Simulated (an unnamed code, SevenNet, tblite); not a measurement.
# 1T (CdI2-type) SnS2, lattice parameter c

Reference value: 5.893 Å (measured, room temperature, not corrected to a static lattice; as tabulated in Lima et al. (2018), arXiv:1803.05430).

### Question
What do GFN1-xTB, SevenNet-l3i5, LDA, PBE, PBEsol, PBEsol+SOC, PBE-D3(BJ), rVV10, PBE0 give, and how far is each from the reference?

### Answer

```tsv
level (code)	value (Å)	difference (%)
GFN1-xTB (tblite)	5.318	-9.76
SevenNet-l3i5 (SevenNet)	6.708	+13.8
LDA (unnamed code)	5.700	-3.28
PBE (unnamed code)	6.983	+18.5
PBEsol (unnamed code)	6.066	+2.94
PBEsol+SOC (unnamed code)	6.065	+2.92
PBE-D3(BJ) (unnamed code)	5.807	-1.46
rVV10 (unnamed code)	5.836	-0.97
PBE0 (unnamed code)	6.757	+14.7
```

The reference is not for a static lattice or low temperature, so close values are not ranked against it. Off by more than 1.75 % (a bound picked here): GFN1-xTB (-9.76 %), SevenNet-l3i5 (+13.8 %), LDA (-3.28 %), PBE (+18.5 %), PBEsol (+2.94 %), PBEsol+SOC (+2.92 %), PBE0 (+14.7 %). The very large misses of PBE and PBE0 are in the spacing of the layers, which dispersion holds together and these levels lack; the phase is the same 1T structure at every level.

The measured value isn't corrected to a static lattice, so vibrations enter the comparison. A static lattice is as a rule a little smaller than the measured one.  GFN1-xTB: the method was fitted mainly to molecules. GFN1-xTB: the run uses a supercell at the zone centre in place of a k mesh. LDA, PBE, PBEsol, PBEsol+SOC, PBE0: the cell comes from a level without a dispersion term, which matters for the spacing of layers, chains or molecules. Cutoffs and k meshes differ between the levels. The unnamed code's density-functional and Hartree–Fock values are scalar-relativistic unless marked +SOC, with PAW data made under PBE.

SevenNet-l3i5 is a machine-learned potential trained on PBE and PBE+U data, which may include this solid. Those data have no dispersion term, so it too gives too wide a spacing of the layers.

Differences are worked out from the printed values.

The unnamed code is a program for electronic structure.
